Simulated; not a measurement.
# AlBHF (triplet): one geometry, many settings, part 2 of 2

Gaussian basis; the settings change from run to run. The steps go on from the part before.

### 8 BCCD(T) on ROHF/cc-pVDZ

in.yaml

```yaml
crystal:
  periodic: [false, false, false]
  atoms:
    - {symbol: Al, position_ang: [0.000000, -0.075183, 1.427166]}
    - {symbol: B, position_ang: [0.000000, 0.523760, -0.596061]}
    - {symbol: F, position_ang: [0.000000, -0.282645, -1.649481]}
    - {symbol: H, position_ang: [0.000000, 1.722317, -0.719901]}
basis:
  gaussian: {orbitals: cc-pVDZ, fitting: {mean_field: def2-universal-jkfit}}
magnetization: {spin_polarized: false, initial_magnetization: 2}
correlation: {method: bccd_t, electrons: valence}
scf: {lower_state_search: full}
```

Started as:

```
dft run in.yaml --threads 1 --pin off --events-out ev --progress --plain --max-ram 2393MiB
```

Output:

```text
Functional definition: HF
  name "HF"
  cite "Fock, Z. Phys. 61, 126 (1930) doi:10.1007/BF01340294"
  parent pbe
  exchange = exact_x
  correlation = 0
298 factors; integrals over basis functions are off by at most 2.8e-1 eV
mean field evaluation 1: about -9973.7085 eV, gradient 2.1e1 eV
mean field evaluation 2: about -9974.8310 eV, gradient 1.4e1 eV
mean field evaluation 4: about -9975.2966 eV, gradient 7.9e-1 eV
mean field evaluation 8: about -9975.4429 eV, gradient 4.0e-1 eV
mean field evaluation 16: about -9975.2966 eV, gradient 7.9e-1 eV
mean field evaluation 32: about -9974.9617 eV, gradient 6.0e-3 eV
mean field evaluation 64: about -9908.4932 eV, gradient 1.4e2 eV
mean field evaluation 96: about -9975.3154 eV, gradient 7.1e-1 eV
mean field evaluation 128: about -9963.1160 eV, gradient 7.1e1 eV
mean field evaluation 160: about -9975.4493 eV, gradient 1.4e-6 eV
mean field evaluation 192: about -9971.8580 eV, gradient 3.0e-2 eV
mean field evaluation 224: about -9971.8559 eV, gradient 2.4e-1 eV
mean field evaluation 256: about -9972.5861 eV, gradient 4.5e-1 eV
mean field evaluation 288: about -9971.8413 eV, gradient 1.6e0 eV
mean field -9975.44932187 eV, -366.5910009765 hartree, gradient 2.1e-6 eV, S^2 2.000000; 14 other end points of the search recorded, 0 dependent functions left out
mean field evaluation 320: about -9975.5298 eV, gradient 2.0e-1 eV
determinant -9975.44932187 eV, -366.5910009765 hartree, with singles and doubles -9984.39372564 eV, -366.9197017520 hartree
determinant -9974.96167783 eV, -366.5730803884 hartree, with singles and doubles -9983.66473740 eV, -366.8929119284 hartree
determinant -9972.59149902 eV, -366.4859779238 hartree, with singles and doubles -9982.04496387 eV, -366.8333863492 hartree
7 core orbitals not correlated: weight in the atoms' cores, before any rotation towards them, 1.000 or more for the frozen orbitals, at most 0.000 for the correlated occupied ones
reference -9975.44932187 eV, -366.5910009765 hartree; 8, 6 occupied and 36, 38 virtual orbitals, 298 factors
second order -8.15664678 eV of doubles, -0.03835619 eV of singles
cycle   1  -8.94165304 eV  change    2.8e-3 eV  update   2.2e-2
cycle   2  -8.93867355 eV  change    3.0e-3 eV  update   1.1e-2
cycle   3  -8.93542212 eV  change    3.3e-3 eV  update   8.3e-3
cycle   4  -8.93249450 eV  change    2.9e-3 eV  update   5.1e-3
cycle   5  -8.93835469 eV  change   -5.9e-3 eV  update   2.6e-3
cycle   6  -8.93788192 eV  change    4.7e-4 eV  update   1.1e-3
cycle   7  -8.93777517 eV  change    1.1e-4 eV  update   3.8e-4
cycle   8  -8.93791204 eV  change   -1.4e-4 eV  update   1.5e-4
cycle   9  -8.93786893 eV  change    4.3e-5 eV  update   5.4e-5
cycle  10  -8.93786025 eV  change    8.7e-6 eV  update   2.2e-5
cycle  11  -8.93786223 eV  change   -2.0e-6 eV  update   1.0e-5
perturbative correction -0.27587629 eV, -0.0101382665 hartree
Total energy: -9984.66306039 eV, -366.9295996217 hartree
```

Run time: 5.5 s. Hardware: 1 thread of Arm Neoverse V1, shared host.

From the report: correlation -9.2137 eV; largest double amplitude 0.10.

### 9 CCSDT/6-31G

Edit in.yaml of step 8 so:

```diff
@@ -8,5 +8,6 @@
 basis:
-  gaussian: {orbitals: cc-pVDZ, fitting: {mean_field: def2-universal-jkfit}}
+  gaussian: {orbitals: 6-31G}
 magnetization: {spin_polarized: false, initial_magnetization: 2}
-correlation: {method: bccd_t, electrons: valence}
+hamiltonian: {xc: {name: B3LYP}}
+correlation: {method: ccsdt, electrons: outside_noble_gas}
 scf: {lower_state_search: full}
```

Launched as before.

Output:

```text
Functional definition: B3LYP
  name "B3LYP"
  cite "Stephens, Devlin, Chabalowski & Frisch, J. Phys. Chem. 98, 11623 (1994) doi:10.1021/j100096a001"
  cite "Becke, Phys. Rev. A 38, 3098 (1988) doi:10.1103/PhysRevA.38.3098"
  cite "Lee, Yang & Parr, Phys. Rev. B 37, 785 (1988) doi:10.1103/PhysRevB.37.785"
  cite "Vosko, Wilk & Nusair, Can. J. Phys. 58, 1200 (1980) doi:10.1139/p80-159"
  parameter a0 = 0.2
  parameter ax = 0.72
  parameter ac = 0.81
  exchange = (1 - a0 - ax)*slater_x + ax*b88_x + a0*exact_x
  correlation = (1 - ac)*vwn_rpa_c + ac*lyp_c
675 factors; integrals over basis functions are off by at most 2.3e-7 eV
mean field evaluation 1: about -10001.7458 eV, gradient 2.7e1 eV
mean field evaluation 2: about -10001.8011 eV, gradient 2.7e1 eV
mean field evaluation 4: about -10003.9352 eV, gradient 7.5e0 eV
mean field evaluation 8: about -10004.0933 eV, gradient 1.2e0 eV
mean field evaluation 16: about -10004.1053 eV, gradient 8.7e-4 eV
mean field evaluation 32: about -10002.4443 eV, gradient 2.1e1 eV
mean field evaluation 64: about -9931.6723 eV, gradient 9.6e1 eV
mean field evaluation 96: about -10004.1053 eV, gradient 6.8e-4 eV
mean field evaluation 128: about -9985.4208 eV, gradient 5.0e1 eV
mean field evaluation 160: about -10004.1053 eV, gradient 1.8e-2 eV
mean field evaluation 192: about -10004.1053 eV, gradient 1.0e-6 eV
mean field -10004.10533954 eV, -367.6440902018 hartree, gradient 7.7e-6 eV, S^2 2.000000; 9 other end points of the search recorded, 0 dependent functions left out
mean field evaluation 224: about -9973.7784 eV, gradient 3.6e-1 eV
7 core orbitals not correlated: weight in the atoms' cores, before any rotation towards them, 1.000 or more for the frozen orbitals, at most 0.000 for the correlated occupied ones
reference -9973.13613055 eV, -366.5059927631 hartree; 8, 6 occupied and 18, 20 virtual orbitals, 675 factors
second order -5.79676075 eV of doubles, -0.38796459 eV of singles
cycle   1  -5.90139792 eV  change    2.7e-1 eV  update   1.1e-1
cycle   2  -6.27038080 eV  change   -3.7e-1 eV  update   7.4e-2
cycle   3  -6.44908638 eV  change   -1.8e-1 eV  update   2.2e-2
cycle   4  -6.46839321 eV  change   -1.9e-2 eV  update   9.4e-3
cycle   5  -6.46472997 eV  change    3.7e-3 eV  update   4.4e-3
cycle   6  -6.46509021 eV  change   -3.6e-4 eV  update   2.2e-3
cycle   7  -6.46664790 eV  change   -1.6e-3 eV  update   1.0e-3
cycle   8  -6.46665427 eV  change   -6.4e-6 eV  update   5.2e-4
cycle   9  -6.46642225 eV  change    2.3e-4 eV  update   2.7e-4
cycle  10  -6.46662477 eV  change   -2.0e-4 eV  update   1.6e-4
cycle  11  -6.46665432 eV  change   -3.0e-5 eV  update   8.7e-5
cycle  12  -6.46662062 eV  change    3.4e-5 eV  update   5.5e-5
cycle  13  -6.46661432 eV  change    6.3e-6 eV  update   2.6e-5
cycle  14  -6.46661212 eV  change    2.2e-6 eV  update   1.6e-5
cycle  15  -6.46659639 eV  change    1.6e-5 eV  update   8.3e-6
cycle  16  -6.46659213 eV  change    4.3e-6 eV  update   5.6e-6
cycle  17  -6.46659451 eV  change   -2.4e-6 eV  update   3.3e-6
cycle  18  -6.46659435 eV  change    1.6e-7 eV  update   2.0e-6
cycle  19  -6.46659398 eV  change    3.7e-7 eV  update   1.2e-6
Total energy: -9979.60272453 eV, -366.7436357086 hartree
```

It took 12 s on 1 thread of Arm Neoverse V1, shared host.

From the report: correlation -6.4666 eV; T1 0.021; largest double amplitude 0.12. The orbitals are Kohn-Sham ones, so correlation energy and T1 don't compare with those on Hartree-Fock orbitals.

### 10 BCCD(T) on ROHF/cc-pVDZ

Edit in.yaml of step 9 so:

```diff
@@ -8,6 +8,6 @@
 basis:
-  gaussian: {orbitals: 6-31G}
+  gaussian: {orbitals: cc-pVDZ}
 magnetization: {spin_polarized: false, initial_magnetization: 2}
-hamiltonian: {xc: {name: B3LYP}}
-correlation: {method: ccsdt, electrons: outside_noble_gas}
-scf: {lower_state_search: full}
+hamiltonian: {pseudopotentials: {relativity: scalar}}
+correlation: {method: bccd_t, electrons: valence}
+output: {forces: true}
```

The command is unchanged.

Output:

```text
Functional definition: HF
  name "HF"
  cite "Fock, Z. Phys. 61, 126 (1930) doi:10.1007/BF01340294"
  parent pbe
  exchange = exact_x
  correlation = 0
484 factors; integrals over basis functions are off by at most 1.3e-3 eV
mean field evaluation 1: about -9986.7534 eV, gradient 2.1e1 eV
mean field evaluation 2: about -9986.8323 eV, gradient 2.1e1 eV
mean field evaluation 4: about -9988.3505 eV, gradient 2.0e0 eV
mean field evaluation 8: about -9988.4521 eV, gradient 6.8e-1 eV
mean field evaluation 16: about -9988.5680 eV, gradient 9.7e-2 eV
mean field evaluation 32: about -9988.5307 eV, gradient 4.9e-1 eV
mean field evaluation 64: about -9988.5212 eV, gradient 7.0e-1 eV
mean field evaluation 96: about -9988.0792 eV, gradient 3.5e-2 eV
mean field evaluation 128: about -9984.9822 eV, gradient 5.9e-4 eV
mean field evaluation 160: about -9988.0793 eV, gradient 7.2e-3 eV
mean field evaluation 192: about -9987.9768 eV, gradient 6.5e-1 eV
mean field evaluation 224: about -9985.7057 eV, gradient 3.0e-1 eV
mean field evaluation 256: about -9983.4498 eV, gradient 8.3e0 eV
mean field evaluation 288: about -9984.9822 eV, gradient 7.0e-4 eV
mean field -9988.56850916 eV, -367.0731222166 hartree, gradient 3.4e-6 eV, S^2 2.000000; 7 other end points of the search recorded, 0 dependent functions left out
mean field evaluation 320: about -9988.6324 eV, gradient 4.5e-1 eV
determinant -9988.56850916 eV, -367.0731222166 hartree, with singles and doubles -9997.51706206 eV, -367.4019754703 hartree
determinant -9988.07925580 eV, -367.0551424875 hartree, with singles and doubles -9996.78552845 eV, -367.3750921061 hartree
determinant -9985.70966081 eV, -366.9680614778 hartree, with singles and doubles -9995.16339034 eV, -367.3154796299 hartree
7 core orbitals not correlated: weight in the atoms' cores, before any rotation towards them, 1.000 or more for the frozen orbitals, at most 0.000 for the correlated occupied ones
reference -9988.56850916 eV, -367.0731222166 hartree; 8, 6 occupied and 36, 38 virtual orbitals, 484 factors
second order -8.16334867 eV of doubles, -0.03900830 eV of singles
cycle   1  -8.94561469 eV  change    2.9e-3 eV  update   2.2e-2
cycle   2  -8.94267172 eV  change    2.9e-3 eV  update   1.1e-2
cycle   3  -8.93949022 eV  change    3.2e-3 eV  update   8.3e-3
cycle   4  -8.93652250 eV  change    3.0e-3 eV  update   5.1e-3
cycle   5  -8.94236073 eV  change   -5.8e-3 eV  update   2.5e-3
cycle   6  -8.94189586 eV  change    4.6e-4 eV  update   1.1e-3
cycle   7  -8.94178526 eV  change    1.1e-4 eV  update   3.8e-4
cycle   8  -8.94192053 eV  change   -1.4e-4 eV  update   1.5e-4
cycle   9  -8.94187717 eV  change    4.3e-5 eV  update   5.4e-5
cycle  10  -8.94186802 eV  change    9.2e-6 eV  update   2.2e-5
cycle  11  -8.94186974 eV  change   -1.7e-6 eV  update   1.0e-5
cycle  12  -8.94186988 eV  change   -1.4e-7 eV  update   4.0e-6
cycle  13  -8.94186953 eV  change    3.5e-7 eV  update   2.1e-6
cycle  14  -8.94186961 eV  change   -7.8e-8 eV  update   1.1e-6
cycle  15  -8.94186914 eV  change    4.6e-7 eV  update   6.5e-7
cycle  16  -8.94186923 eV  change   -8.8e-8 eV  update   4.1e-7
cycle  17  -8.94186927 eV  change   -3.4e-8 eV  update   2.3e-7
perturbative correction -0.27616526 eV, -0.0101488862 hartree
the calculation of the forces begins
mean field evaluation 352: about -9988.5685 eV, gradient 3.4e-6 eV
Total energy: -9997.78654368 eV, -367.4118787373 hartree
Relativity: scalar
Atom 0 at     0.000000    -0.075183     1.427166 Å, force     0.000000    -0.097226     0.305747 eV/Å
Atom 1 at     0.000000     0.523760    -0.596061 Å, force     0.000000     0.388546     0.496477 eV/Å
Atom 2 at     0.000000    -0.282645    -1.649481 Å, force    -0.000000    -0.579745    -0.759577 eV/Å
Atom 3 at     0.000000     1.722317    -0.719901 Å, force    -0.000000     0.288425    -0.042647 eV/Å
Dipole moment:    -0.000000     0.000237     0.280042 e Å
```

It took 12 s on 1 thread of Arm Neoverse V1, shared host.

From the report: correlation -9.2180 eV; largest double amplitude 0.10.

### 11 The runs in one table

Where basis and cores are those of an earlier UCCSDT(Q)/cc-pVDZ run (-9984.7180 eV), and the state is the same kind, the miss against it is given.

```csv
level,correlated,functions,energy (eV),from UCCSDT(Q) (meV),time
CCSD on ROHF/def2-SVP (beside a point charge),outside noble gas,51,-9979.2877,,3.9 s
HF/cc-pVDZ,,51,-9975.4500,9267.9,1.4 s
"NEVPT4(SD)(14,8)/6-31G",outside noble gas,33,-9979.2470,,1.8 s
MP2 on ROHF/cc-pVDZ (relativity set),outside noble gas,51,-9996.7709,,1.5 s
CCSD/cc-pVDZ (on PBE orbitals),valence,51,-9984.2618,456.1,6 s
HF/6-31G*,,51,-9974.9513,,0.3 s
BCCD(T) on ROHF/cc-pVDZ,valence,51,-9984.6631,54.9,5.5 s
CCSDT/6-31G (on B3LYP orbitals),outside noble gas,33,-9979.6027,,12 s
BCCD(T) on ROHF/cc-pVDZ (relativity set),valence,51,-9997.7865,,12 s
```

### 12 Outcome

The summary covers parts 1 to 2.

| quantity | value |
| --- | --- |
| runs | 9 |
| quickest | HF/6-31G*, 0.3 s |
| slowest | CCSDT/6-31G (on B3LYP orbitals), 12 s |

In words: Total energies in different bases, with other cores or another treatment of relativity can't be set against each other. CCSDT/6-31G (on B3LYP orbitals) took 40 times as long as HF/6-31G*; the jobs differ in more than the method. Among the correlated runs with a miss given, it spans +55 to +456 meV. Hartree-Fock, CASSCF and CASCI lack dynamic correlation by design. Cores frozen from Kohn-Sham orbitals shift the total energy.
